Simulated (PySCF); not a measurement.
# [BPH4]− (SMILES [BH2-]P) at UPBE0/STO-6G

Aim: the vertical ionisation energy of [BPH4]− at UPBE0/STO-6G, from 2 runs. Input form: a Python script.

The results are computed with PySCF 2.14.0.

4 further runs of the same task are left out: 4 set aside as unsound or not needed.

### Step 1. The molecule

The species is [BPH4]− (6 atoms), meant as a doublet with charge -1. As SMILES, `[BH2-]P`. The coordinates come from a GFN2-xTB relaxation.

Bond lengths: B1–P2 1.844 Å, B1–H3 1.195 Å, B1–H4 1.190 Å, P2–H5 1.440 Å, P2–H6 1.441 Å. Angles: B1–P2–H5 104.9°, B1–P2–H6 105.2°, P2–B1–H3 122.3°, P2–B1–H4 117.6°, H5–P2–H6 84.4°, H3–B1–H4 120.1°.

### Step 2. The energy at UPBE0/STO-6G

The input, job.py:

```python
# [BH2-]P
from pyscf import gto, dft

molecule = gto.M(
    atom='''
B      0.058330    -0.904490    -0.063420
P      0.594500     0.859390    -0.069700
H     -1.074820    -1.226640     0.137320
H      0.887520    -1.733390    -0.266300
H     -0.421990     1.553630    -0.816460
H     -0.043540     1.451500     1.078550
''',
    spin=1,
    max_memory=1860,
    basis='sto-6g',
    verbose=4,
    charge=-1,
)

ks = dft.UKS(molecule, xc='pbe0')
ks.grids.level = 5
ks.conv_tol = 1e-10
ks.kernel()
if not ks.converged:
    ks = ks.newton().run(ks.mo_coeff, ks.mo_occ)

e_final = ks.e_tot
print('E(%s) = %.9f' % ('PBE0', e_final))
```

Launch:

```
$ OMP_NUM_THREADS=1 python job.py
```

Log:

```text
PySCF version 2.14.0

[INPUT] num. atoms = 6
[INPUT] num. electrons = 25
[INPUT] charge = -1
[INPUT] spin (= nelec alpha-beta = 2S) = 1
[INPUT] symmetry False subgroup None
[INPUT] Mole.unit = angstrom
[INPUT] Symbol           X                Y                Z      unit          X                Y                Z       unit  Magmom
[INPUT]  1 B      0.058330000000  -0.904490000000  -0.063420000000 AA    0.110227724846  -1.709238382408  -0.119846430820 Bohr   0.0
[INPUT]  2 P      0.594500000000   0.859390000000  -0.069700000000 AA    1.123442181054   1.624011734190  -0.131713910882 Bohr   0.0
[INPUT]  3 H     -1.074820000000  -1.226640000000   0.137320000000 AA   -2.031115433205  -2.318013653436   0.259497191425 Bohr   0.0
[INPUT]  4 H      0.887520000000  -1.733390000000  -0.266300000000 AA    1.677169730074  -3.275632367060  -0.503234066972 Bohr   0.0
[INPUT]  5 H     -0.421990000000   1.553630000000  -0.816460000000 AA   -0.797445527305   2.935935198908  -1.542885791662 Bohr   0.0
[INPUT]  6 H     -0.043540000000   1.451500000000   1.078550000000 AA   -0.082278675464   2.742937469806   2.038164111650 Bohr   0.0

nuclear repulsion = 46.1808073952251
number of shells = 12
number of NR pGTOs = 108
number of NR cGTOs = 18
basis = sto-6g
ecp = {}

******** <class 'pyscf.dft.uks.UKS'> ********
method = UKS
initial guess = minao
damping factor = 0
level_shift factor = 0
DIIS = <class 'pyscf.scf.diis.CDIIS'>
diis_start_cycle = 1
diis_space = 8
diis_damp = 0
SCF conv_tol = 1e-10
SCF conv_tol_grad = None
SCF max_cycles = 50
direct_scf = True
direct_scf_tol = 1e-13
number electrons alpha = 13  beta = 12
XC library pyscf.dft.libxc version 7.0.0
    S. Lehtola, C. Steigemann, M. J.T. Oliveira, and M. A.L. Marques.,  SoftwareX 7, 1–5 (2018)
XC functionals = pbe0
radial grids:
    Treutler-Ahlrichs [JCP 102, 346 (1995); DOI:10.1063/1.469408] (M4) radial grids

becke partition: Becke, JCP 88, 2547 (1988); DOI:10.1063/1.454033
pruning grids: <function nwchem_prune>
grids dens level: 5
symmetrized grids: False
atomic radii adjust function: <function treutler_atomic_radii_adjust>
small_rho_cutoff = 0
Set gradient conv threshold to 1e-05
tot grids = 180912
init E= -366.867198251432
[... the frontier-level lines of each cycle are left out ...]

cycle= 1 E= -366.944134022214  delta_E= -0.0769  |g|= 0.19  |ddm|= 2.05
cycle= 2 E= -366.961286981307  delta_E= -0.0172  |g|= 0.127  |ddm|= 0.604
cycle= 3 E= -366.976371266014  delta_E= -0.0151  |g|= 0.0111  |ddm|= 0.295
cycle= 4 E= -366.97652152501  delta_E= -0.00015  |g|= 0.0046  |ddm|= 0.0323
cycle= 5 E= -366.976543364369  delta_E= -2.18e-05  |g|= 0.00103  |ddm|= 0.0107
cycle= 6 E= -366.976544995409  delta_E= -1.63e-06  |g|= 0.000125  |ddm|= 0.00349
cycle= 7 E= -366.976545018141  delta_E= -2.27e-08  |g|= 2.95e-05  |ddm|= 0.000415
cycle= 8 E= -366.976545019575  delta_E= -1.43e-09  |g|= 4.33e-06  |ddm|= 0.000114
cycle= 9 E= -366.976545019619  delta_E= -4.4e-11  |g|= 1.3e-06  |ddm|= 1.83e-05
Extra cycle  E= -366.976545019623  delta_E= -3.75e-12  |g|= 5.73e-07  |ddm|= 4.43e-06
converged SCF energy = -366.976545019623  <S^2> = 0.75540273  2S+1 = 2.0053955
E(PBE0) = -366.976545020
```

Wall time 6.9 s (1 thread of AMD EPYC 7R43 (Zen 3), shared host); peak memory 0.2 GiB.

### Step 3. Singlet neutral BPH4 at the same level

The input, calc.py:

```python
from pyscf import gto, dft

mol = gto.M(
    atom='''
B      0.110228    -1.709238    -0.119846
P      1.123442     1.624012    -0.131714
H     -2.031115    -2.318014     0.259497
H      1.677170    -3.275632    -0.503234
H     -0.797446     2.935935    -1.542886
H     -0.082279     2.742937     2.038164
''',
    charge=0,
    unit='bohr',
    basis='sto-6g',
    verbose=3,
    max_memory=1860,
)

mf = dft.RKS(mol)
mf.xc = 'pbe0'
mf.grids.level = 5
mf.conv_tol = 1e-10
mf.kernel()
if not mf.converged:
    mf = mf.newton().run(mf.mo_coeff, mf.mo_occ)

energy = mf.e_tot
print('Final energy', energy)
```

Launch:

```
$ OMP_NUM_THREADS=1 python calc.py
```

Log:

```text
converged SCF energy = -367.100794884972
Final energy -367.1007948849722
```

Run time: 4.2 s. Hardware: 1 thread of AMD EPYC 7R43 (Zen 3), shared host; peak memory 0.19 GiB.

### Step 4. What came out

Level: UPBE0/STO-6G.

| quantity | value |
| --- | --- |
| doublet [BPH4]−: total energy | -366.97655 Eh |
| doublet [BPH4]−: HOMO energy (highest over α and β) | 6.63 eV |
| doublet [BPH4]−: LUMO energy (lowest over α and β) | 11.77 eV |
| doublet [BPH4]−: ⟨S²⟩ | 0.755 |
| singlet neutral BPH4: total energy | -367.10079 Eh |
| singlet neutral BPH4: dipole moment | 0.81 D |
| singlet neutral BPH4: HOMO energy | -3.85 eV |
| singlet neutral BPH4: LUMO energy | 0.43 eV |
| singlet neutral BPH4: HOMO–LUMO gap | 4.28 eV |
| vertical detachment energy (to the singlet neutral) | -3.381 eV |

In words: The species is unbound against losing an electron at this level, by 3.38 eV (−78 kcal/mol); missing correlation or diffuse functions can give that sign where the real anion is bound. Only the singlet of the ionised species was computed; a triplet could lie lower. In a minimal basis such a difference can be off by several eV, whatever the method. Mulliken charges (doublet [BPH4]−) run from -0.35 on B1 to +0.08 on P2. The HOMO (doublet [BPH4]−) lies at positive energy, 6.63 eV; only total energies tell whether the electron is bound.
